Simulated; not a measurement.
Cubic perovskite BaSnO₃ was calculated with PBE0 (PAW).

Run with plane-wave cutoff 460 eV, 6×6×6 k mesh, Fermi–Dirac smearing 0.01 eV, scalar-relativistic PAW data made under PBE.

Response to compression and expansion:

```csv
V (Å³/atom),P (GPa),direct gap at Γ (eV),smallest gap on the k mesh (eV)
13.289,9.41,4.498,4.080
13.639,4.41,4.125,3.697
14.077,-0.93,3.682,3.246
14.338,-3.69,3.430,2.991
14.688,-6.94,3.105,2.664
```

The fundamental gap (3.33 eV at the equilibrium volume, on the SCF mesh) lies elsewhere than Γ–Γ.

Measured, for comparison: band gap 2.95 eV (temperature not stated, not corrected to a static lattice, indirect, from the absorption edge of a single crystal; as tabulated in Kim et al. (2012), arXiv:1207.0764).

The cell was held cubic at each volume, with the atoms on sites fixed by symmetry.

Spin–orbit coupling is not included.
